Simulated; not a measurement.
# HO+ (singlet): one geometry, many settings at distance O1–H2 = 1.926 Å

What do other methods and options give for HO+ (singlet) at this geometry, and how long do they take?

Method: the settings change from run to run; program: unnamed code, Gaussian basis.

30 further runs of the same task are left out: 2 for a known fault of the program, 18 that didn't finish, 10 set aside as unsound or not needed.

**1. The system**

The geometry derives from a PBE0/def2-TZVP stationary point (not a proven minimum). One bond is set to the value named and the two fragments are kept rigid.

2 atoms, charge 1, spin multiplicity 1.

Atoms are counted from 1 here; the program's logs count them from 0.

No contacts short enough for the rule that draws bonds.

**2. FCI/def2-SVP**

Contents of in.yaml:

```yaml
crystal:
  periodic: [false, false, false]
  atoms:
    - {symbol: O, position_ang: [0.000000, 0.000000, 0.000000]}
    - {symbol: H, position_ang: [0.000000, 0.000000, 1.926000]}
basis:
  gaussian: {orbitals: def2-SVP}
total_charge: 1
correlation: {method: fci, electrons: outside_noble_gas}
```

Launch:

```console
dft run in.yaml --threads 1 --pin off --events-out ev --progress --plain --max-ram 2393MiB
```

Log:

```text
Functional definition: HF
  name "HF"
  cite "Fock, Z. Phys. 61, 126 (1930) doi:10.1007/BF01340294"
  parent pbe
  exchange = exact_x
  correlation = 0
268 factors; integrals over basis functions are off by at most 1.9e-7 eV
mean field evaluation 1: about -2029.7160 eV, gradient 2.5e1 eV
mean field evaluation 2: about -2029.7157 eV, gradient 2.5e1 eV
mean field evaluation 4: about -2031.2934 eV, gradient 1.2e0 eV
mean field evaluation 8: about -2031.3039 eV, gradient 1.5e-5 eV
mean field evaluation 16: about -2031.3039 eV, gradient 1.0e-6 eV
mean field -2031.30394471 eV, -74.6490431010 hartree, gradient 8.1e-7 eV, S^2 0.000000; 2 other end points of the search recorded, 0 dependent functions left out; unrestricted orbitals would lower it
mean field evaluation 32: about -2033.8468 eV, gradient 5.6e-2 eV
unrestricted determinant -2033.84738631 eV, -74.7425128557 hartree, S^2 1.1104
1 core orbitals not correlated: weight in the atoms' cores, before any rotation towards them, 1.000 or more for the frozen orbitals, at most 0.000 for the correlated occupied ones
reference -2031.30394471 eV, -74.6490431010 hartree; 3, 3 occupied and 15, 15 virtual orbitals, 268 factors
state -2036.36839844 eV, -74.8351583425 hartree
Total energy: -2036.36839844 eV, -74.8351583425 hartree
```

It took 1.3 s on 1 thread of Arm Neoverse V1, shared host.

From the report: 166,400 determinants, symmetry A2.

**3. CCSDT on RHF/6-31G**

in.yaml: that of step 2 with these lines changed.

```diff
@@ -6,4 +6,5 @@
 basis:
-  gaussian: {orbitals: def2-SVP}
+  gaussian: {orbitals: 6-31G}
 total_charge: 1
-correlation: {method: fci, electrons: outside_noble_gas}
+magnetization: {spin_polarized: false}
+correlation: {method: ccsdt, electrons: valence}
```

The command is unchanged.

Log:

```text
Functional definition: HF
  name "HF"
  cite "Fock, Z. Phys. 61, 126 (1930) doi:10.1007/BF01340294"
  parent pbe
  exchange = exact_x
  correlation = 0
164 factors; integrals over basis functions are off by at most 3.0e-8 eV
mean field evaluation 1: about -2031.3700 eV, gradient 2.5e1 eV
mean field evaluation 2: about -2031.3772 eV, gradient 2.5e1 eV
mean field evaluation 4: about -2032.9241 eV, gradient 1.2e0 eV
mean field evaluation 8: about -2032.9344 eV, gradient 1.3e-5 eV
mean field evaluation 16: about -2032.9235 eV, gradient 1.2e0 eV
mean field evaluation 32: about -2032.7361 eV, gradient 6.0e0 eV
mean field evaluation 64: about -2030.7956 eV, gradient 4.7e-1 eV
mean field -2032.93443650 eV, -74.7089625688 hartree, gradient 2.6e-6 eV, S^2 0.000000; 3 other end points of the search recorded, 0 dependent functions left out; unrestricted orbitals would lower it
mean field evaluation 96: about -2032.9344 eV, gradient 3.4e-3 eV
determinant -2032.93443650 eV, -74.7089625688 hartree, with singles and doubles -2035.74887786 eV, -74.8123913813 hartree
determinant -2030.78837989 eV, -74.6300964433 hartree, with singles and doubles -2032.84566553 eV, -74.7057002958 hartree
unrestricted determinant -2035.23503954 eV, -74.7935081711 hartree, S^2 1.1022
1 core orbitals not correlated: weight in the atoms' cores, before any rotation towards them, 1.000 or more for the frozen orbitals, at most 0.000 for the correlated occupied ones
reference -2032.93443650 eV, -74.7089625688 hartree; 3, 3 occupied and 7, 7 virtual orbitals, 164 factors
second order -2.20850101 eV of doubles, -0.00000000 eV of singles
cycle   1  -2.44173028 eV  change   -2.3e-1 eV  update   9.6e-2
cycle   2  -2.64146102 eV  change   -2.0e-1 eV  update   5.3e-2
cycle   3  -2.86520423 eV  change   -2.2e-1 eV  update   3.8e-2
cycle   4  -2.89241299 eV  change   -2.7e-2 eV  update   1.8e-2
cycle   5  -2.89446536 eV  change   -2.1e-3 eV  update   1.5e-2
cycle   6  -2.90285370 eV  change   -8.4e-3 eV  update   1.5e-2
cycle   7  -2.95881218 eV  change   -5.6e-2 eV  update   1.4e-2
cycle   8  -3.01799146 eV  change   -5.9e-2 eV  update   1.3e-2
cycle   9  -3.05461126 eV  change   -3.7e-2 eV  update   1.2e-2
cycle  10  -3.10743908 eV  change   -5.3e-2 eV  update   1.1e-2
cycle  11  -3.24230298 eV  change   -1.3e-1 eV  update   9.8e-3
cycle  12  -3.31714161 eV  change   -7.5e-2 eV  update   5.2e-3
cycle  13  -3.31023433 eV  change    6.9e-3 eV  update   2.6e-3
cycle  14  -3.31749896 eV  change   -7.3e-3 eV  update   1.0e-3
cycle  15  -3.31912851 eV  change   -1.6e-3 eV  update   3.9e-4
cycle  16  -3.31753729 eV  change    1.6e-3 eV  update   2.4e-4
cycle  17  -3.31769113 eV  change   -1.5e-4 eV  update   1.5e-4
cycle  18  -3.31779242 eV  change   -1.0e-4 eV  update   1.0e-4
cycle  19  -3.31775336 eV  change    3.9e-5 eV  update   7.0e-5
cycle  20  -3.31781464 eV  change   -6.1e-5 eV  update   3.5e-5
cycle  21  -3.31781130 eV  change    3.3e-6 eV  update   1.6e-5
cycle  22  -3.31781308 eV  change   -1.8e-6 eV  update   8.4e-6
cycle  23  -3.31780886 eV  change    4.2e-6 eV  update   5.0e-6
cycle  24  -3.31781310 eV  change   -4.2e-6 eV  update   3.3e-6
cycle  25  -3.31781368 eV  change   -5.8e-7 eV  update   2.0e-6
cycle  26  -3.31780880 eV  change    4.9e-6 eV  update   7.8e-7
cycle  27  -3.31780730 eV  change    1.5e-6 eV  update   6.6e-7
cycle  28  -3.31780676 eV  change    5.4e-7 eV  update   2.8e-7
WARN: these amplitudes may be one of several solutions (largest doubles amplitude 0.96, level shift 0.00 eV)
Total energy: -2036.25224326 eV, -74.8308897183 hartree
```

Run time: 0.3 s. Hardware: 1 thread of Arm Neoverse V1, shared host.

From the report: correlation -3.3178 eV; T1 0.048; largest double amplitude 0.96. The report flags that the cluster equations may have other roots.

**4. MRCISD+Q(relaxed)(2,4)/aug-cc-pVDZ**

Contents of in.yaml:

```yaml
crystal:
  periodic: [false, false, false]
  atoms:
    - {symbol: O, position_ang: [0.000000, 0.000000, 0.000000]}
    - {symbol: H, position_ang: [0.000000, 0.000000, 1.926000]}
basis:
  gaussian: {orbitals: aug-cc-pVDZ}
total_charge: 1
correlation: {method: fic_mrcisd_q_relaxed, electrons: all, active_space: {window: {electrons: 2, orbitals: 4}, states: [{multiplicity: 1, weights: [0.5, 1, 0.5, 1]}], root: 1}}
```

Launched as before.

Log:

```text
Functional definition: HF
  name "HF"
  cite "Fock, Z. Phys. 61, 126 (1930) doi:10.1007/BF01340294"
  parent pbe
  exchange = exact_x
  correlation = 0
498 factors; integrals over basis functions are off by at most 1.8e-7 eV
mean field evaluation 1: about -2031.7037 eV, gradient 2.7e1 eV
mean field evaluation 2: about -2031.7034 eV, gradient 2.7e1 eV
mean field evaluation 4: about -2033.4425 eV, gradient 1.2e0 eV
mean field evaluation 8: about -2033.4531 eV, gradient 6.1e-5 eV
mean field evaluation 16: about -2033.4531 eV, gradient 4.0e-5 eV
mean field -2033.45306045 eV, -74.7280216474 hartree, gradient 1.5e-6 eV, S^2 0.000000; 2 other end points of the search recorded, 0 dependent functions left out; unrestricted orbitals would lower it
reference -2033.45306045 eV, -74.7280216474 hartree; 4, 4 occupied and 28, 28 virtual orbitals, 498 factors
state -2034.34717949 eV, -74.7608799162 hartree
state -2034.24226681 eV, -74.7570244463 hartree
state -2032.22333477 eV, -74.6828300623 hartree
state -2030.06552667 eV, -74.6035320773 hartree
contracted CI cycle   1: correlation 0.00000000 eV, 0.0000000000 hartree, residual 2.15e1 eV
contracted CI cycle   2: correlation -3.97702040 eV, -0.1461528039 hartree, residual 3.39e0 eV
contracted CI cycle   3: correlation -4.15523222 eV, -0.1527019677 hartree, residual 1.49e0 eV
contracted CI cycle   4: correlation -4.19765685 eV, -0.1542610438 hartree, residual 9.58e-1 eV
contracted CI cycle   5: correlation -4.21016071 eV, -0.1547205525 hartree, residual 3.99e-1 eV
contracted CI cycle   6: correlation -4.21215596 eV, -0.1547938765 hartree, residual 1.35e-1 eV
contracted CI cycle   7: correlation -4.21239251 eV, -0.1548025695 hartree, residual 5.33e-2 eV
contracted CI cycle   8: correlation -4.21243802 eV, -0.1548042420 hartree, residual 3.01e-2 eV
contracted CI cycle   9: correlation -4.21246051 eV, -0.1548050685 hartree, residual 2.22e-2 eV
contracted CI cycle  10: correlation -4.21246815 eV, -0.1548053494 hartree, residual 1.06e-2 eV
contracted CI cycle  11: correlation -4.21247015 eV, -0.1548054227 hartree, residual 6.43e-3 eV
contracted CI cycle  12: correlation -4.21247110 eV, -0.1548054578 hartree, residual 6.55e-3 eV
contracted CI cycle  13: correlation -4.21247201 eV, -0.1548054911 hartree, residual 5.26e-3 eV
contracted CI cycle  14: correlation -4.21247259 eV, -0.1548055122 hartree, residual 3.11e-3 eV
contracted CI cycle  15: correlation -4.21247273 eV, -0.1548055176 hartree, residual 1.31e-3 eV
contracted CI cycle  16: correlation -4.21247275 eV, -0.1548055184 hartree, residual 4.75e-4 eV
state -2034.34717949 eV, -74.7608799162 hartree; corrected -2039.01623561 eV, -74.9324645640 hartree
contracted CI cycle   1: correlation 0.00000000 eV, 0.0000000000 hartree, residual 2.17e1 eV
contracted CI cycle   2: correlation -4.07038470 eV, -0.1495838786 hartree, residual 3.31e0 eV
contracted CI cycle   3: correlation -4.25107295 eV, -0.1562240493 hartree, residual 1.36e0 eV
contracted CI cycle   4: correlation -4.29098019 eV, -0.1576906136 hartree, residual 6.58e-1 eV
contracted CI cycle   5: correlation -4.29786910 eV, -0.1579437761 hartree, residual 2.14e-1 eV
contracted CI cycle   6: correlation -4.29842012 eV, -0.1579640259 hartree, residual 6.13e-2 eV
contracted CI cycle   7: correlation -4.29846787 eV, -0.1579657806 hartree, residual 1.91e-2 eV
contracted CI cycle   8: correlation -4.29847283 eV, -0.1579659629 hartree, residual 6.55e-3 eV
contracted CI cycle   9: correlation -4.29847347 eV, -0.1579659866 hartree, residual 2.21e-3 eV
contracted CI cycle  10: correlation -4.29847354 eV, -0.1579659891 hartree, residual 7.18e-4 eV
state -2034.24226681 eV, -74.7570244463 hartree; corrected -2038.99563113 eV, -74.9317073633 hartree
contracted CI cycle   1: correlation 0.00000000 eV, 0.0000000000 hartree, residual 2.21e1 eV
contracted CI cycle   2: correlation -4.31119801 eV, -0.1584336047 hartree, residual 4.97e0 eV
contracted CI cycle   3: correlation -4.70540594 eV, -0.1729204787 hartree, residual 2.47e0 eV
contracted CI cycle   4: correlation -4.80028815 eV, -0.1764073357 hartree, residual 1.41e0 eV
contracted CI cycle   5: correlation -4.82944270 eV, -0.1774787459 hartree, residual 8.57e-1 eV
contracted CI cycle   6: correlation -4.85735075 eV, -0.1785043476 hartree, residual 1.21e0 eV
contracted CI cycle   7: correlation -4.89932552 eV, -0.1800468919 hartree, residual 1.02e0 eV
contracted CI cycle   8: correlation -4.91988895 eV, -0.1808025840 hartree, residual 6.09e-1 eV
contracted CI cycle   9: correlation -4.93052541 eV, -0.1811934670 hartree, residual 6.12e-1 eV
contracted CI cycle  10: correlation -4.94824086 eV, -0.1818444977 hartree, residual 8.94e-1 eV
contracted CI cycle  11: correlation -4.77638731 eV, -0.1755289960 hartree, residual 2.77e0 eV
contracted CI cycle  12: correlation -4.85627656 eV, -0.1784648718 hartree, residual 9.35e-1 eV
contracted CI cycle  13: correlation -4.86929973 eV, -0.1789434647 hartree, residual 4.08e-1 eV
contracted CI cycle  14: correlation -4.87181721 eV, -0.1790359802 hartree, residual 2.06e-1 eV
contracted CI cycle  15: correlation -4.87238559 eV, -0.1790568679 hartree, residual 8.03e-2 eV
contracted CI cycle  16: correlation -4.87260545 eV, -0.1790649475 hartree, residual 9.64e-2 eV
contracted CI cycle  17: correlation -4.87310661 eV, -0.1790833648 hartree, residual 1.82e-1 eV
contracted CI cycle  18: correlation -4.86581109 eV, -0.1788152595 hartree, residual 1.11e0 eV
contracted CI cycle  19: correlation -4.87073187 eV, -0.1789960948 hartree, residual 1.46e-1 eV
contracted CI cycle  20: correlation -4.87099476 eV, -0.1790057557 hartree, residual 4.91e-2 eV
contracted CI cycle  21: correlation -4.87103435 eV, -0.1790072105 hartree, residual 2.76e-2 eV
contracted CI cycle  22: correlation -4.87104812 eV, -0.1790077165 hartree, residual 1.60e-2 eV
contracted CI cycle  23: correlation -4.87105588 eV, -0.1790080020 hartree, residual 1.84e-2 eV
contracted CI cycle  24: correlation -4.87106485 eV, -0.1790083314 hartree, residual 1.75e-2 eV
contracted CI cycle  25: correlation -4.87107477 eV, -0.1790086960 hartree, residual 1.74e-2 eV
contracted CI cycle  26: correlation -4.87108084 eV, -0.1790089193 hartree, residual 1.33e-2 eV
contracted CI cycle  27: correlation -4.87110075 eV, -0.1790096507 hartree, residual 4.63e-2 eV
contracted CI cycle  28: correlation -4.87103052 eV, -0.1790070700 hartree, residual 4.66e-2 eV
contracted CI cycle  29: correlation -4.87104990 eV, -0.1790077823 hartree, residual 1.31e-2 eV
contracted CI cycle  30: correlation -4.87105231 eV, -0.1790078705 hartree, residual 5.26e-3 eV
contracted CI cycle  31: correlation -4.87105266 eV, -0.1790078836 hartree, residual 2.24e-3 eV
contracted CI cycle  32: correlation -4.87105273 eV, -0.1790078861 hartree, residual 1.18e-3 eV
contracted CI cycle  33: correlation -4.87105275 eV, -0.1790078870 hartree, residual 8.65e-4 eV
contracted CI cycle  34: correlation -4.87105278 eV, -0.1790078879 hartree, residual 1.05e-3 eV
contracted CI cycle  35: correlation -4.87105290 eV, -0.1790078924 hartree, residual 4.09e-3 eV
contracted CI cycle  36: correlation -4.87105250 eV, -0.1790078777 hartree, residual 3.36e-3 eV
contracted CI cycle  37: correlation -4.87105260 eV, -0.1790078814 hartree, residual 9.62e-4 eV
contracted CI cycle  38: correlation -4.87105261 eV, -0.1790078819 hartree, residual 3.86e-4 eV
state -2032.22333477 eV, -74.6828300623 hartree; corrected -2037.80899633 eV, -74.8880993387 hartree
contracted CI cycle   1: correlation 0.00000000 eV, 0.0000000000 hartree, residual 2.02e1 eV
contracted CI cycle   2: correlation -3.79989361 eV, -0.1396435146 hartree, residual 4.76e0 eV
contracted CI cycle   3: correlation -4.10844772 eV, -0.1509826689 hartree, residual 2.19e0 eV
contracted CI cycle   4: correlation -4.20644300 eV, -0.1545839291 hartree, residual 1.32e0 eV
contracted CI cycle   5: correlation -4.28617566 eV, -0.1575140501 hartree, residual 2.16e0 eV
contracted CI cycle   6: correlation -4.60549193 eV, -0.1692487068 hartree, residual 3.36e0 eV
contracted CI cycle   7: correlation -3.31640882 eV, -0.1218757761 hartree, residual 4.12e0 eV
contracted CI cycle   8: correlation -3.52694113 eV, -0.1296126958 hartree, residual 1.78e0 eV
contracted CI cycle   9: correlation -3.63874996 eV, -0.1337215946 hartree, residual 2.03e0 eV
contracted CI cycle  10: correlation -3.76894596 eV, -0.1385062094 hartree, residual 1.99e0 eV
contracted CI cycle  11: correlation -1.75802714 eV, -0.0646063056 hartree, residual 9.09e0 eV
contracted CI cycle  12: correlation -3.41442820 eV, -0.1254779218 hartree, residual 6.87e0 eV
contracted CI cycle  13: correlation -4.10018143 eV, -0.1506788882 hartree, residual 2.69e0 eV
contracted CI cycle  14: correlation -4.23358708 eV, -0.1555814557 hartree, residual 1.56e0 eV
contracted CI cycle  15: correlation -4.29501479 eV, -0.1578388823 hartree, residual 1.42e0 eV
contracted CI cycle  16: correlation -4.46330945 eV, -0.1640235968 hartree, residual 2.94e0 eV
contracted CI cycle  17: correlation -4.65362528 eV, -0.1710175746 hartree, residual 1.66e0 eV
contracted CI cycle  18: correlation -4.75410609 eV, -0.1747101765 hartree, residual 1.89e0 eV
contracted CI cycle  19: correlation -3.31734855 eV, -0.1219103105 hartree, residual 5.67e0 eV
contracted CI cycle  20: correlation -3.66964321 eV, -0.1348569007 hartree, residual 2.01e0 eV
contracted CI cycle  21: correlation -3.73284622 eV, -0.1371795683 hartree, residual 1.11e0 eV
contracted CI cycle  22: correlation -3.80268463 eV, -0.1397460827 hartree, residual 1.96e0 eV
contracted CI cycle  23: correlation -3.88990348 eV, -0.1429513161 hartree, residual 1.66e0 eV
contracted CI cycle  24: correlation -4.00097748 eV, -0.1470332106 hartree, residual 2.31e0 eV
contracted CI cycle  25: correlation -4.28781643 eV, -0.1575743476 hartree, residual 3.69e0 eV
contracted CI cycle  26: correlation -3.66785515 eV, -0.1347911908 hartree, residual 2.42e0 eV
contracted CI cycle  27: correlation -3.72913658 eV, -0.1370432416 hartree, residual 9.39e-1 eV
contracted CI cycle  28: correlation -3.75302514 eV, -0.1379211299 hartree, residual 1.08e0 eV
contracted CI cycle  29: correlation -3.79640077 eV, -0.1395151549 hartree, residual 1.56e0 eV
contracted CI cycle  30: correlation -3.92825225 eV, -0.1443606076 hartree, residual 2.84e0 eV
contracted CI cycle  31: correlation -4.32457961 eV, -0.1589253695 hartree, residual 3.73e0 eV
contracted CI cycle  32: correlation -3.61699985 eV, -0.1329222927 hartree, residual 3.10e0 eV
contracted CI cycle  33: correlation -3.74047620 eV, -0.1374599650 hartree, residual 1.28e0 eV
contracted CI cycle  34: correlation -3.76748586 eV, -0.1384525518 hartree, residual 7.48e-1 eV
contracted CI cycle  35: correlation -3.77558301 eV, -0.1387501165 hartree, residual 4.18e-1 eV
contracted CI cycle  36: correlation -3.77910441 eV, -0.1388795253 hartree, residual 3.76e-1 eV
contracted CI cycle  37: correlation -3.79405499 eV, -0.1394289493 hartree, residual 1.30e0 eV
contracted CI cycle  38: correlation -3.76381813 eV, -0.1383177650 hartree, residual 7.94e-1 eV
contracted CI cycle  39: correlation -3.77154099 eV, -0.1386015749 hartree, residual 2.80e-1 eV
contracted CI cycle  40: correlation -3.77319806 eV, -0.1386624710 hartree, residual 2.39e-1 eV
contracted CI cycle  41: correlation -3.77497105 eV, -0.1387276275 hartree, residual 2.58e-1 eV
contracted CI cycle  42: correlation -3.77626567 eV, -0.1387752037 hartree, residual 1.15e-1 eV
contracted CI cycle  43: correlation -3.77643747 eV, -0.1387815174 hartree, residual 4.57e-2 eV
contracted CI cycle  44: correlation -3.77647388 eV, -0.1387828553 hartree, residual 2.72e-2 eV
contracted CI cycle  45: correlation -3.77650545 eV, -0.1387840154 hartree, residual 5.59e-2 eV
contracted CI cycle  46: correlation -3.77636221 eV, -0.1387787517 hartree, residual 1.10e-1 eV
contracted CI cycle  47: correlation -3.77643276 eV, -0.1387813443 hartree, residual 2.06e-2 eV
contracted CI cycle  48: correlation -3.77643864 eV, -0.1387815603 hartree, residual 8.20e-3 eV
contracted CI cycle  49: correlation -3.77643984 eV, -0.1387816042 hartree, residual 3.92e-3 eV
contracted CI cycle  50: correlation -3.77644012 eV, -0.1387816146 hartree, residual 2.65e-3 eV
contracted CI cycle  51: correlation -3.77644036 eV, -0.1387816236 hartree, residual 3.49e-3 eV
contracted CI cycle  52: correlation -3.77644073 eV, -0.1387816370 hartree, residual 3.69e-3 eV
contracted CI cycle  53: correlation -3.77644120 eV, -0.1387816542 hartree, residual 5.62e-3 eV
contracted CI cycle  54: correlation -3.77643902 eV, -0.1387815744 hartree, residual 1.50e-2 eV
contracted CI cycle  55: correlation -3.77644038 eV, -0.1387816242 hartree, residual 3.00e-3 eV
contracted CI cycle  56: correlation -3.77644052 eV, -0.1387816295 hartree, residual 1.38e-3 eV
contracted CI cycle  57: correlation -3.77644055 eV, -0.1387816304 hartree, residual 6.78e-4 eV
contracted CI cycle  58: correlation -3.77644056 eV, -0.1387816307 hartree, residual 3.23e-4 eV
contracted CI cycle  59: correlation -3.77644056 eV, -0.1387816308 hartree, residual 2.89e-4 eV
contracted CI cycle  60: correlation -3.77644057 eV, -0.1387816310 hartree, residual 7.52e-4 eV
contracted CI cycle  61: correlation -3.77644050 eV, -0.1387816284 hartree, residual 3.10e-3 eV
contracted CI cycle  62: correlation -3.77644054 eV, -0.1387816303 hartree, residual 5.57e-4 eV
contracted CI cycle  63: correlation -3.77644055 eV, -0.1387816305 hartree, residual 4.89e-4 eV
contracted CI cycle  64: correlation -3.77644056 eV, -0.1387816307 hartree, residual 2.71e-4 eV
contracted CI cycle  65: correlation -3.77644056 eV, -0.1387816308 hartree, residual 3.22e-4 eV
contracted CI cycle  66: correlation -3.77644060 eV, -0.1387816325 hartree, residual 4.27e-3 eV
contracted CI cycle  67: correlation -3.77644055 eV, -0.1387816305 hartree, residual 3.08e-4 eV
contracted CI cycle  68: correlation -3.77644055 eV, -0.1387816305 hartree, residual 1.27e-4 eV
contracted CI cycle  69: correlation -3.77644055 eV, -0.1387816306 hartree, residual 7.00e-5 eV
contracted CI cycle  70: correlation -3.77644055 eV, -0.1387816306 hartree, residual 4.08e-5 eV
contracted CI cycle  71: correlation -3.77644055 eV, -0.1387816306 hartree, residual 4.52e-5 eV
contracted CI cycle  72: correlation -3.77644055 eV, -0.1387816306 hartree, residual 8.31e-5 eV
contracted CI cycle  73: correlation -3.77644055 eV, -0.1387816305 hartree, residual 4.38e-4 eV
contracted CI cycle  74: correlation -3.77644055 eV, -0.1387816306 hartree, residual 7.63e-5 eV
contracted CI cycle  75: correlation -3.77644055 eV, -0.1387816306 hartree, residual 5.33e-5 eV
contracted CI cycle  76: correlation -3.77644055 eV, -0.1387816306 hartree, residual 2.99e-5 eV
contracted CI cycle  77: correlation -3.77644055 eV, -0.1387816306 hartree, residual 1.18e-5 eV
state -2030.06552667 eV, -74.6035320773 hartree; corrected -2036.43526072 eV, -74.8376154862 hartree
Total energy: -2038.99563113 eV, -74.9317073633 hartree
```

Wall time 2.5 s (1 thread of Arm Neoverse V1, shared host).

From the report: 10 determinants; active occupations (of the averaged states) 0.99, 0.67, 0.33, 0.01.

(Part 1 of 2 ends here.)
